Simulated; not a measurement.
**[Tm(H2O)6]3+ (TmH12O6 (+3)) (triplet): a spread of methods and bases**

How do the results and run time of [Tm(H2O)6]3+ (TmH12O6 (+3)) (triplet) respond when the settings are drawn wide?

Program: an electronic-structure code, Gaussian basis. Level of theory: the settings change from run to run. These are calculated values, not measurements.

1 further run of the same task is left out (it didn't finish). Runs told in other sessions of the task aren't counted.

## 1. The geometry

The structure was relaxed beforehand with r2SCAN-D4/def2-SVP. Tm takes a core potential in def2 sets; no spin-orbit term is included.

19 atoms, charge 3, spin multiplicity 3.

Atoms are counted from 1 here; the program's logs count them from 0.

Bond lengths: Tm1–O2 2.271 Å, Tm1–O5 2.272 Å, Tm1–O8 2.266 Å, Tm1–O11 2.266 Å, Tm1–O14 2.266 Å, Tm1–O17 2.266 Å, O2–H3 0.980 Å, O2–H4 0.980 Å, O5–H6 0.980 Å, O5–H7 0.980 Å, O8–H9 0.980 Å, O8–H10 0.980 Å, O11–H12 0.980 Å, O11–H13 0.980 Å, O14–H15 0.980 Å, O14–H16 0.979 Å, O17–H18 0.980 Å, O17–H19 0.980 Å. Angles: O2–Tm1–O5 179.8°, O2–Tm1–O8 90.0°, O2–Tm1–O11 90.0°, O2–Tm1–O14 89.9°, O2–Tm1–O17 89.8°, O5–Tm1–O8 90.2°, O5–Tm1–O11 89.7°, O5–Tm1–O14 90.1°, O5–Tm1–O17 90.2°, O8–Tm1–O11 179.9°, O8–Tm1–O14 90.0°, O8–Tm1–O17 90.2°, O11–Tm1–O14 90.0°, O11–Tm1–O17 89.9°, O14–Tm1–O17 179.7°, Tm1–O2–H3 128.0°, Tm1–O2–H4 127.9°, H3–O2–H4 104.1° and more.

## 2. PBE0/def2-TZVP

Set apart from the defaults: finite nuclei, D4 dispersion.

in.yaml

```yaml
crystal:
  periodic: [false, false, false]
  atoms:
    - {symbol: Tm, position_ang: [0.002624, -0.000734, -0.002050]}
    - {symbol: O, position_ang: [0.164057, 0.182348, 2.255971]}
    - {symbol: H, position_ang: [0.149812, 0.998786, 2.797321]}
    - {symbol: H, position_ang: [0.264240, -0.537476, 2.912953]}
    - {symbol: O, position_ang: [-0.167709, -0.183750, -2.259930]}
    - {symbol: H, position_ang: [-0.271315, 0.535790, -2.916825]}
    - {symbol: H, position_ang: [-0.153863, -1.000132, -2.801561]}
    - {symbol: O, position_ang: [2.255314, 0.165689, -0.176597]}
    - {symbol: H, position_ang: [2.908667, 0.274086, 0.545218]}
    - {symbol: H, position_ang: [2.798448, 0.148579, -0.991747]}
    - {symbol: O, position_ang: [-2.250578, -0.164686, 0.170941]}
    - {symbol: H, position_ang: [-2.795150, -0.147969, 0.985145]}
    - {symbol: H, position_ang: [-2.903079, -0.267660, -0.552510]}
    - {symbol: O, position_ang: [-0.174890, 2.251621, -0.169156]}
    - {symbol: H, position_ang: [-0.990884, 2.793372, -0.158172]}
    - {symbol: H, position_ang: [0.547349, 2.906222, -0.265261]}
    - {symbol: O, position_ang: [0.175333, -2.252767, 0.175982]}
    - {symbol: H, position_ang: [-0.548090, -2.904339, 0.283634]}
    - {symbol: H, position_ang: [0.989735, -2.797000, 0.166664]}
basis:
  gaussian: {orbitals: def2-TZVP, nuclear_model: gaussian}
total_charge: 3
magnetization: {spin_polarized: true, initial_magnetization: 2}
hamiltonian: {xc: {name: PBE0}, dispersion: d4}
scf: {omitted_lower_state_checks: [starts]}
output: {forces: true}
```

Launch:

```console
> dft run in.yaml --threads 4 --pin off --events-out ev --progress --plain --max-ram 6963MiB
```

What it wrote, shortened:

```text
Functional definition: PBE0
  name "PBE0"
  cite "Adamo & Barone, J. Chem. Phys. 110, 6158 (1999) doi:10.1063/1.478522"
  cite "Perdew, Burke & Ernzerhof, Phys. Rev. Lett. 77, 3865 (1996) doi:10.1103/PhysRevLett.77.3865"
  parent pbe
[...]
2240 factors; their error is unknown
[...]
mean field -41989.57907628 eV, -1543.0885694942 hartree, gradient 3.3e-8 eV, S^2 2.001397; 0 other end points of the search recorded, 0 dependent functions left out
[...]
reference -41989.57912502 eV, -1543.0885712854 hartree; 50, 48 occupied and 304, 306 virtual orbitals, 2240 factors
Total energy: -41989.80656295 eV, -1543.0969294754 hartree
Atom 0 at     0.002624    -0.000734    -0.002050 Å, force    -0.003682    -0.001862    -0.001739 eV/Å
Atom 1 at     0.164057     0.182348     2.255971 Å, force     0.045401     0.050743     0.622646 eV/Å
Atom 2 at     0.149812     0.998786     2.797321 Å, force    -0.000681    -0.253812    -0.208412 eV/Å
Atom 3 at     0.264240    -0.537476     2.912953 Å, force    -0.032855     0.217427    -0.243513 eV/Å
Atom 4 at    -0.167709    -0.183750    -2.259930 Å, force    -0.046121    -0.051565    -0.624413 eV/Å
Atom 5 at    -0.271315     0.535790    -2.916825 Å, force     0.036438    -0.217733     0.246619 eV/Å
Atom 6 at    -0.153863    -1.000132    -2.801561 Å, force     0.000317     0.255004     0.211642 eV/Å
Atom 7 at     2.255314     0.165689    -0.176597 Å, force     0.612780     0.049986    -0.050807 eV/Å
Atom 8 at     2.908667     0.274086     0.545218 Å, force    -0.239068    -0.039066    -0.217002 eV/Å
Atom 9 at     2.798448     0.148579    -0.991747 Å, force    -0.205989     0.000140     0.253207 eV/Å
Atom 10 at    -2.250578    -0.164686     0.170941 Å, force    -0.618305    -0.043828     0.046936 eV/Å
Atom 11 at    -2.795150    -0.147969     0.985145 Å, force     0.208638    -0.000931    -0.253842 eV/Å
Atom 12 at    -2.903079    -0.267660    -0.552510 Å, force     0.241361     0.033543     0.220527 eV/Å
Atom 13 at    -0.174890     2.251621    -0.169156 Å, force    -0.048030     0.606757    -0.039448 eV/Å
Atom 14 at    -0.990884     2.793372    -0.158172 Å, force     0.252207    -0.206137    -0.000572 eV/Å
Atom 15 at     0.547349     2.906222    -0.265261 Å, force    -0.216556    -0.238872     0.027798 eV/Å
Atom 16 at     0.175333    -2.252767     0.175982 Å, force     0.047641    -0.607369     0.053930 eV/Å
Atom 17 at    -0.548090    -2.904339     0.283634 Å, force     0.217719     0.239814    -0.039469 eV/Å
Atom 18 at     0.989735    -2.797000     0.166664 Å, force    -0.251214     0.207760    -0.004088 eV/Å
Dipole moment:    -0.001742     0.001850     0.003446 e Å
Checks for a lower state left out: starts
```

It took 5.4 min on 4 threads of Arm Neoverse V2, shared host; peak memory 3.1 GiB.

Largest force 0.628 eV/Å, ⟨S²⟩ 2.001.

## 3. B97M-V/def2-TZVP

Set apart from the defaults: atoms shaken by 0.03 Å, the search for lower states set to light.

in.yaml

```yaml
crystal:
  periodic: [false, false, false]
  atoms:
    - {symbol: Tm, position_ang: [-0.016578, -0.007515, 0.034503]}
    - {symbol: O, position_ang: [0.136765, 0.164053, 2.277706]}
    - {symbol: H, position_ang: [0.108941, 0.962049, 2.806429]}
    - {symbol: H, position_ang: [0.254834, -0.515550, 2.900221]}
    - {symbol: O, position_ang: [-0.168975, -0.189812, -2.260908]}
    - {symbol: H, position_ang: [-0.285025, 0.548414, -2.863968]}
    - {symbol: H, position_ang: [-0.160076, -0.995397, -2.757095]}
    - {symbol: O, position_ang: [2.236821, 0.176477, -0.186490]}
    - {symbol: H, position_ang: [2.914867, 0.245224, 0.618050]}
    - {symbol: H, position_ang: [2.785761, 0.136270, -0.940579]}
    - {symbol: O, position_ang: [-2.177515, -0.178083, 0.180541]}
    - {symbol: H, position_ang: [-2.814985, -0.129181, 1.038889]}
    - {symbol: H, position_ang: [-2.878133, -0.319162, -0.562832]}
    - {symbol: O, position_ang: [-0.150395, 2.302451, -0.157981]}
    - {symbol: H, position_ang: [-0.973085, 2.835709, -0.135751]}
    - {symbol: H, position_ang: [0.556787, 2.939561, -0.282868]}
    - {symbol: O, position_ang: [0.190190, -2.252557, 0.191984]}
    - {symbol: H, position_ang: [-0.530323, -2.926255, 0.313310]}
    - {symbol: H, position_ang: [1.012957, -2.818583, 0.237606]}
basis:
  gaussian: {orbitals: def2-TZVP}
total_charge: 3
magnetization: {spin_polarized: true, initial_magnetization: 2}
hamiltonian: {xc: {name: B97M-V}}
scf: {lower_state_search: light}
output: {forces: true}
```

Same command.

What it wrote, shortened:

```text
Functional definition: B97M-V
  name "B97M-V"
  cite "Mardirossian & Head-Gordon, J. Chem. Phys. 142, 074111 (2015) doi:10.1063/1.4907719"
  cite "Becke, J. Chem. Phys. 107, 8554 (1997) doi:10.1063/1.475007"
  cite "Vydrov & Van Voorhis, J. Chem. Phys. 133, 244103 (2010) doi:10.1063/1.3521275"
  # Of w^i u^j: cxij and so on, Table III.
[...]
  gx(w, u) = cx00 + cx01*u + cx02*u^2 + (cx10 + cx11*u)*w
  gss(w, u) = css00 + css02*u^2 + css10*w + (css32*w^3 + css42*w^4)*u^2
  gos(w, u) = cos00 + cos01*u + cos03*u^3 + cos10*w + cos32*w^3*u^2
[...]
      + integral(e_c_pw_mod_opposite_spin*gos(b97_w_opposite, b97_u_opposite)) + vv10(b, c)
2155 factors; their error is unknown
[...]
mean field -41970.52173025 eV, -1542.3882249454 hartree, gradient 9.2e-6 eV, S^2 2.002586; 6 other end points of the search recorded, 0 dependent functions left out
[...]
Atom 9 at     2.785761     0.136270    -0.940579 Å, force     1.162994    -0.056454    -1.653172 eV/Å
Atom 10 at    -2.177515    -0.178083     0.180541 Å, force    -4.538802    -0.222825     1.098462 eV/Å
Atom 11 at    -2.814985    -0.129181     1.038889 Å, force     2.086525    -0.146879    -2.595410 eV/Å
Atom 12 at    -2.878133    -0.319162    -0.562832 Å, force     1.639899     0.317191     1.543372 eV/Å
Atom 13 at    -0.150395     2.302451    -0.157981 Å, force    -0.863530    -0.399411     0.112495 eV/Å
Atom 14 at    -0.973085     2.835709    -0.135751 Å, force     0.497176    -0.232934    -0.023969 eV/Å
Atom 15 at     0.556787     2.939561    -0.282868 Å, force     0.345536     0.308578    -0.055920 eV/Å
Atom 16 at     0.190190    -2.252557     0.191984 Å, force     0.282921    -1.644360     0.301624 eV/Å
Atom 17 at    -0.530323    -2.926255     0.313310 Å, force     0.639869     0.778140    -0.159282 eV/Å
Atom 18 at     1.012957    -2.818583     0.237606 Å, force    -0.930318     0.834447    -0.130061 eV/Å
Dipole moment:    -0.109390    -0.062696     0.130638 e Å
```

Run time: 8 min. Hardware: 4 threads of Arm Neoverse V2, shared host; peak memory 2.5 GiB.

Largest force 4.675 eV/Å, ⟨S²⟩ 2.003.

## 4. wB97/def2-mTZVP

Set apart from the defaults: the search for lower states set to off.

in.yaml

```yaml
crystal:
  periodic: [false, false, false]
  atoms:
    - {symbol: Tm, position_ang: [0.002624, -0.000734, -0.002050]}
    - {symbol: O, position_ang: [0.164057, 0.182348, 2.255971]}
    - {symbol: H, position_ang: [0.149812, 0.998786, 2.797321]}
    - {symbol: H, position_ang: [0.264240, -0.537476, 2.912953]}
    - {symbol: O, position_ang: [-0.167709, -0.183750, -2.259930]}
    - {symbol: H, position_ang: [-0.271315, 0.535790, -2.916825]}
    - {symbol: H, position_ang: [-0.153863, -1.000132, -2.801561]}
    - {symbol: O, position_ang: [2.255314, 0.165689, -0.176597]}
    - {symbol: H, position_ang: [2.908667, 0.274086, 0.545218]}
    - {symbol: H, position_ang: [2.798448, 0.148579, -0.991747]}
    - {symbol: O, position_ang: [-2.250578, -0.164686, 0.170941]}
    - {symbol: H, position_ang: [-2.795150, -0.147969, 0.985145]}
    - {symbol: H, position_ang: [-2.903079, -0.267660, -0.552510]}
    - {symbol: O, position_ang: [-0.174890, 2.251621, -0.169156]}
    - {symbol: H, position_ang: [-0.990884, 2.793372, -0.158172]}
    - {symbol: H, position_ang: [0.547349, 2.906222, -0.265261]}
    - {symbol: O, position_ang: [0.175333, -2.252767, 0.175982]}
    - {symbol: H, position_ang: [-0.548090, -2.904339, 0.283634]}
    - {symbol: H, position_ang: [0.989735, -2.797000, 0.166664]}
basis:
  gaussian: {orbitals: def2-mTZVP}
total_charge: 3
magnetization: {spin_polarized: true, initial_magnetization: 2}
hamiltonian: {xc: {name: wB97}}
scf: {lower_state_search: off}
```

Launched as before.

What it wrote, shortened:

```text
Functional definition: wB97
  name "wB97"
  cite "Chai & Head-Gordon, J. Chem. Phys. 128, 084106 (2008) doi:10.1063/1.2834918"
  cite "Becke, J. Chem. Phys. 107, 8554 (1997) doi:10.1063/1.475007"
[...]
  # The coefficients of nought are those of the uniform gas.
[...]
      + integral(e_c_pw_opposite_spin*poly(b97_u_opposite, 1, cos1, cos2, cos3, cos4))
[...]
2036 factors; their error is unknown
804 factors; integrals over basis functions are off by at most 1.5e-5 eV
[...]
mean field -42008.70178743 eV, -1543.7913161672 hartree, gradient 1.6e-6 eV, S^2 2.001080; 0 other end points of the search recorded, 0 dependent functions left out
reference -42008.70177484 eV, -1543.7913157047 hartree; 50, 48 occupied and 202, 204 virtual orbitals, 2036 factors
Total energy: -42008.70177484 eV, -1543.7913157047 hartree
Checks for a lower state left out: stability, starts, cluster_reference, orbital_swaps, neighbouring_geometries, increment
```

Run time: 2.2 min. Hardware: 4 threads of Arm Neoverse V2, shared host; peak memory 2 GiB.

⟨S²⟩ 2.001.

## 5. wB97X/def2-mTZVPP

Set apart from the defaults: charge +2, multiplicity 2, the search for lower states set to off.

in.yaml, as its differences from that of step 4:

```diff
@@ -23,6 +23,7 @@
 basis:
-  gaussian: {orbitals: def2-mTZVP}
-total_charge: 3
-magnetization: {spin_polarized: true, initial_magnetization: 2}
-hamiltonian: {xc: {name: wB97}}
+  gaussian: {orbitals: def2-mTZVPP}
+total_charge: 2
+magnetization: {spin_polarized: true, initial_magnetization: 1}
+hamiltonian: {xc: {name: wB97X}}
 scf: {lower_state_search: off}
+output: {forces: true}
```

Launched as before.

What it wrote, shortened:

```text
Functional definition: wB97X
  name "wB97X"
  cite "Chai & Head-Gordon, J. Chem. Phys. 128, 084106 (2008) doi:10.1063/1.2834918"
  cite "Becke, J. Chem. Phys. 107, 8554 (1997) doi:10.1063/1.475007"
[...]
  # The coefficients of nought are those of the uniform gas.
[...]
      + exact_x_lr(omega)
[...]
      + integral(e_c_pw_opposite_spin*poly(b97_u_opposite, 1, cos1, cos2, cos3, cos4))
[...]
2254 factors; their error is unknown
553 factors; integrals over basis functions are off by at most 7.7e-6 eV
[...]
mean field -42015.67413912 eV, -1544.0475453659 hartree, gradient 4.2e-6 eV, S^2 0.750968; 0 other end points of the search recorded, 0 dependent functions left out
[...]
reference -42015.67409431 eV, -1544.0475437193 hartree; 50, 49 occupied and 226, 227 virtual orbitals, 2254 factors
Total energy: -42015.67409431 eV, -1544.0475437193 hartree
[...]
Atom 11 at    -2.795150    -0.147969     0.985145 Å, force     0.373591    -0.012053    -0.562209 eV/Å
Atom 12 at    -2.903079    -0.267660    -0.552510 Å, force     0.451301     0.077658     0.498083 eV/Å
Atom 13 at    -0.174890     2.251621    -0.169156 Å, force    -0.185813     2.200662    -0.160882 eV/Å
Atom 14 at    -0.990884     2.793372    -0.158172 Å, force     0.559588    -0.366237    -0.005957 eV/Å
Atom 15 at     0.547349     2.906222    -0.265261 Å, force    -0.494231    -0.447013     0.055043 eV/Å
Atom 16 at     0.175333    -2.252767     0.175982 Å, force     0.181199    -2.201078     0.183441 eV/Å
Atom 17 at    -0.548090    -2.904339     0.283634 Å, force     0.495652     0.447115    -0.068635 eV/Å
Atom 18 at     0.989735    -2.797000     0.166664 Å, force    -0.558805     0.369086     0.002832 eV/Å
Dipole moment:    -0.001798     0.001726     0.003113 e Å
Checks for a lower state left out: stability, starts, cluster_reference, orbital_swaps, neighbouring_geometries, increment
```

Run time: 8.3 min. Hardware: 4 threads of Arm Neoverse V2, shared host; peak memory 2 GiB.

Largest force 2.225 eV/Å, ⟨S²⟩ 0.751.

## 6. All runs side by side

```csv
level,charge,multiplicity,geometry,functions,energy (eV),time
PBE0/def2-TZVP,3,3,relaxed,354,-41989.807,5.4 min
B97M-V/def2-TZVP,3,3,shaken,354,-41970.522,8 min
wB97/def2-mTZVP,3,3,relaxed,252,-42008.702,2.2 min
wB97X/def2-mTZVPP,2,2,relaxed,276,-42015.674,8.3 min
```

## 7. What came out

| quantity | value |
| --- | --- |
| runs | 4 |
| quickest | wB97/def2-mTZVP, 2.2 min |
| slowest | wB97X/def2-mTZVPP, 8.3 min |
| spread of total energies, same state and geometry | 18.9 eV |

Run time spans a factor of 4, from wB97/def2-mTZVP to wB97X/def2-mTZVPP. The jobs differ in tasks and options as well as level. The totals spread over 19 eV; they can't be compared across methods or bases. At the r2SCAN-D4/def2-SVP geometry and in the same state, the sound runs without point charges leave forces up to 0.63 eV/Å (PBE0/def2-TZVP), against 4.7 eV/Å where the atoms were moved.
